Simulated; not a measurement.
Results of r²SCAN0 (plane waves, PAW) for antifluorite Mg2Ge.

Settings: plane-wave cutoff 520 eV, 8×8×8 k mesh, Fermi–Dirac smearing 0.01 eV, scalar-relativistic PAW data made under PBE.

The cell is scaled about its equilibrium volume:

```
V (Å³/atom)  P (GPa)  direct gap at Γ (eV)  smallest gap on the k mesh (eV)
-----------  -------  --------------------  -------------------------------
20.254          3.38                 3.018                            1.236
20.787          1.62                 2.837                            1.252
21.320          0.07                 2.662                            1.266
21.581         -0.62                 2.579                            1.272
21.853         -1.30                 2.493                            1.278
22.386         -2.51                 2.330                            1.289
```

The fundamental gap (1.27 eV at the equilibrium volume, on the SCF mesh) lies elsewhere than Γ–Γ.

Measured, for comparison: band gap 0.74 eV (temperature not stated, not corrected to a static lattice, indirect, Γ–X; as tabulated in Ryu et al. (2019), arXiv:1905.06140).

Spin–orbit coupling is not included.
